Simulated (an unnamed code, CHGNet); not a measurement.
1T (CdI2-type) HfSe₂, lattice parameter a

Reference value: 3.748 Å (measured, temperature not stated, no zero-point or thermal correction; as tabulated in Björkman (2014), arXiv:1406.2436).

| level (code) | value (Å) |
|---|---|
| CHGNet 0.3.0 | 3.775 |
| LDA (unnamed code) | … |
| PBE (unnamed code) | 3.773 |
| PBEsol (unnamed code) | … |
| r²SCAN (unnamed code) | 3.773 |
| r²SCAN+SOC (unnamed code) | 3.770 |
| HSE06 (unnamed code) | 3.770 |
| r²SCAN0 (unnamed code) | 3.773 |
| r²SCANh (unnamed code) | 3.773 |

**Question.** Some entries are withheld; supply them.

**Answer.** 
- LDA (unnamed code), value (Å): 3.666
- PBEsol (unnamed code), value (Å): 3.704

Differences against the reference: CHGNet 0.3.0 +0.72 %, LDA -2.19 %, PBE +0.67 %, PBEsol -1.17 %, r²SCAN +0.67 %, r²SCAN+SOC +0.59 %, HSE06 +0.59 %, r²SCAN0 +0.67 %, r²SCANh +0.67 %.

The reference's temperature isn't stated, so close values are not ranked against it. Off by more than 1.25 %, or 1.75 % on the side where a correction would as a rule narrow the miss (bounds picked here): LDA (-2.19 %).

The measured value isn't corrected to a static lattice, so vibrations enter the comparison.  Density-functional levels without +SOC have no spin–orbit coupling. LDA: LDA has no dispersion term either, though it tends to give short spacings of layers, chains or molecules. CHGNet 0.3.0, PBE, r²SCAN, r²SCAN+SOC, HSE06, r²SCAN0, r²SCANh: for a layered or molecular solid the relaxed cell lies over 5 % above the published volume, where the minimum can be shallow. PBE, PBEsol, r²SCAN, r²SCAN+SOC, HSE06, r²SCAN0, r²SCANh: the cell comes from a level without a dispersion term, which matters for the spacing of layers, chains or molecules. Cutoffs and k meshes differ between the levels. The unnamed code's density-functional and Hartree–Fock values are scalar-relativistic unless marked +SOC, with PAW data made under PBE.

Machine-learned potentials (CHGNet 0.3.0) are trained on DFT data: a solid inside that data is no test of them.

Differences are worked out from the printed values.
